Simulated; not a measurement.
According to PBE+D3(BJ) (plane waves, PAW), Al in the fcc (Cu type) structure (Fm-3m) relaxes to a = 3.982 Å. Al has 12 nearest neighbours from 2.82 Å (cuboctahedral).

Electronic character: metallic (no gap).

An equation-of-state fit gives a bulk modulus of 85.4 GPa.

Measured, for comparison: a (Å) 4.018 [static lattice; 0 K; as given in Daniel Mejia-Rodriguez, S. B. Trickey, Physical review. B. (2018), arXiv:1807.09216] against 3.982; B₀ (GPa) 80.8 [static lattice; 0 K; as given in H. Levämäki, M. P. J. Punkkinen, K. Kokko et al., Physical Review B (2014), arXiv:1402.3671] against 85.4. The calculation is for a static lattice.

The PBE+D3(BJ) relaxation kept the symmetry of its start. The pairwise dispersion correction was not fitted to metals.

Potentials: the later of the program's two PAW sets.
